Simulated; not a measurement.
Ge:
```xyz
2
Lattice="0.0000 2.8377 2.8377 2.8377 0.0000 2.8377 2.8377 2.8377 0.0000" Properties=species:S:1:pos:R:3 pbc="T T T"
Ge     0.0000     0.0000     0.0000
Ge     1.4189     1.4189     1.4189
```

Relaxed with PBEsol. Special points in fractions of this cell's reciprocal vectors: Γ (0.000, 0.000, 0.000); X (0.500, 0.000, 0.500); U (0.625, 0.250, 0.625); K (0.375, 0.375, 0.750); L (0.500, 0.500, 0.500); W (0.500, 0.250, 0.750).

Problem. List the band energies nearest the Fermi level at these points for PBEsol (plane waves, PAW).

Solution. In eV from the Fermi level; about four levels below and three above (degenerate sets whole), none deeper than 8.9 eV; points with the same levels are listed once.

| k | below | above |
|---|---|---|
| Γ | -0.11 -0.01 -0.01 -0.01 | 2.51 2.51 2.51 |
| X | -8.88 -8.88 -3.07 -3.07 | 0.66 0.66 9.39 9.39 |
| U | -8.29 -4.33 -2.63 | 1.07 3.99 7.08 |
| L | -7.60 -1.41 -1.41 | 0.08 3.68 3.68 |
| W | -8.78 -8.78 -3.91 -3.91 | 4.23 4.23 4.61 4.61 |

Space group Fd-3m (diamond). The PBEsol relaxation kept the symmetry of its start. The measured gap is 0.79 eV (static lattice; measured zero-point renormalisation of 52 meV added back; as given in Anna Miglio, Véronique Brousseau-Couture, Emile Godbout et al., npj Computational Materials (2020), arXiv:2011.12765), which this level misses. The Fermi level of a semimetal is unsure by some 0.05 eV on such meshes. Scalar-relativistic: spin–orbit coupling is off unless named, which matters more the heavier the elements.

Potentials: the earlier of the program's two PAW sets. The files were generated under PBE; for other functionals the program regenerates the frozen cores, and for LDA and PBEsol the local potential too.
